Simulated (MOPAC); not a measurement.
Job for MOPAC: PM6 on CH2O (SMILES C=O).

```
PM6 1SCF PRECISE CHARGE=0 THREADS=1
CH2O

C     -0.61914243 1    -0.37478473 1    -0.57035538 1
O     -1.39325500 1    -0.21363243 1     0.33586848 1
H     -0.95441250 1    -0.37809549 1    -1.62224821 1
H      0.46163156 1    -0.52699364 1    -0.39654953 1
```

Output:

```
*******************************************************************************
 **                                                                           **
 **                              MOPAC v23.2.5                                **
 **                                                                           **
 *******************************************************************************
 ** MOPAC's Digital Object Identifier: https://doi.org/10.5281/zenodo.6511958 **
 **                                                                           **
 ** Please cite the open-source release paper for use of this MOPAC version:  **
 ** J. E. Moussa and J. J. P. Stewart (2026)                                  **
 ** MOPAC: An open-source semiempirical molecular orbital program             **
 ** J. Open Source Softw., 11(119), 8025, https://doi.org/10.21105/joss.08025 **
 *******************************************************************************

                              PM6 CALCULATION RESULTS

 *******************************************************************************
 *  PM6        - The PM6 Hamiltonian to be used
 *
 *
 *
 *                 CHARGE ON SYSTEM = 0
 *
 *
 *
 *  PRECISE    - TIGHTER CRITERIA TO BE USED
 *  1SCF       - DO 1 SCF AND THEN STOP
 *  THREADS=1  - MULTI-THREADING NOT USED
 *  T=         - A TIME OF 172800.0 SECONDS REQUESTED
 *  DUMP=N     - RESTART FILE WRITTEN EVERY 7200.0 SECONDS REQUESTED
 *******************************************************************************
PM6 1SCF PRECISE CHARGE=0 THREADS=1
 CH2O

   ATOM   CHEMICAL          X               Y               Z
  NUMBER   SYMBOL      (ANGSTROMS)     (ANGSTROMS)     (ANGSTROMS)

     1       C         -0.61914243  *  -0.37478473  *  -0.57035538  *
     2       O         -1.39325500  *  -0.21363243  *   0.33586848  *
     3       H         -0.95441250  *  -0.37809549  *  -1.62224821  *
     4       H          0.46163156  *  -0.52699364  *  -0.39654953  *



          CARTESIAN COORDINATES

    NO.       ATOM           X           Y           Z

     1         C         -0.6191     -0.3748     -0.5704
     2         O         -1.3933     -0.2136      0.3359
     3         H         -0.9544     -0.3781     -1.6222
     4         H          0.4616     -0.5270     -0.3965

 General Reference for PM6:
 "Optimization of Parameters for Semiempirical Methods V: Modification of NDDO Approximations
 and Application to 70 Elements", J. J. P. Stewart, J. Mol. Mod., 13, 1173-1213 (2007)
 URL: https://link.springer.com/article/10.1007/s00894-007-0233-4

           Empirical Formula: C H2 O  =     4 atoms



      MOLECULAR POINT GROUP   :   C2v


      RHF CALCULATION, NO. OF DOUBLY OCCUPIED LEVELS = 6


 -------------------------------------------------------------------------------
 PM6 1SCF PRECISE CHARGE=0 THREADS=1
 CH2O



     1SCF WAS SPECIFIED, SO BFGS WAS NOT USED
     SCF FIELD WAS ACHIEVED


                              PM6 CALCULATION
                                                       MOPAC v23.2.5 Linux




          FINAL HEAT OF FORMATION =        -20.59980 KCAL/MOL =     -86.18956 KJ/MOL


          COSMO AREA              =         60.74 SQUARE ANGSTROMS
          COSMO VOLUME            =         42.61 CUBIC ANGSTROMS

          IONIZATION POTENTIAL    =         10.192071 EV
          HOMO LUMO ENERGIES (EV) =        -10.192  0.081
          NO. OF FILLED LEVELS    =          6
          MOLECULAR WEIGHT        =         30.0262         POINT GROUP:  C2v

          MOLECULAR DIMENSIONS (Angstroms)

            Atom       Atom       Distance
            H     4    O     2     2.01872
            H     3    O     2     1.66015
            H     3    C     1     0.00002


          SCF CALCULATIONS        =          1





   ATOM   CHEMICAL          X               Y               Z
  NUMBER   SYMBOL      (ANGSTROMS)     (ANGSTROMS)     (ANGSTROMS)

     1       C         -0.61914243  *  -0.37478473  *  -0.57035538  *
     2       O         -1.39325500  *  -0.21363243  *   0.33586848  *
     3       H         -0.95441250  *  -0.37809549  *  -1.62224821  *
     4       H          0.46163156  *  -0.52699364  *  -0.39654953  *

                             CARTESIAN COORDINATES

   1    C       -0.619142430    -0.374784730    -0.570355380
   2    O       -1.393255000    -0.213632430     0.335868480
   3    H       -0.954412500    -0.378095490    -1.622248210
   4    H        0.461631560    -0.526993640    -0.396549530


           Empirical Formula: C H2 O  =     4 atoms



      MOLECULAR POINT GROUP   :   C2v


                  EIGENVALUES
 -32.17572 -23.47723 -17.21642 -15.08536 -14.85027 -10.19207   0.08069   4.07323
   4.47306   4.73236


              NET ATOMIC CHARGES AND DIPOLE CONTRIBUTIONS

  ATOM NO.   TYPE          CHARGE      No. of ELECS.   s-Pop       p-Pop
    1          C           0.236473        3.7635     1.14640     2.61713
    2          O          -0.422715        6.4227     1.84864     4.57408
    3          H           0.092840        0.9072     0.90716
    4          H           0.093402        0.9066     0.90660
 DIPOLE           X         Y         Z       TOTAL
 POINT-CHG.     1.907    -0.397    -2.231     2.962
 HYBRID        -0.110     0.023     0.128     0.170
 SUM            1.797    -0.374    -2.103     2.791


          ATOMIC ORBITAL ELECTRON POPULATIONS

     Atom    s        px        py        pz
    1  C   1.14640   0.98561   0.66379   0.96773
    2  O   1.84864   1.65642   1.34588   1.57177
    3  H   0.90716
    4  H   0.90660

 **********************
 *                    *
 * JOB ENDED NORMALLY *
 *                    *
 **********************




 == MOPAC DONE ==
```

The run finished.

Cost: roughly 0.03 core-seconds.
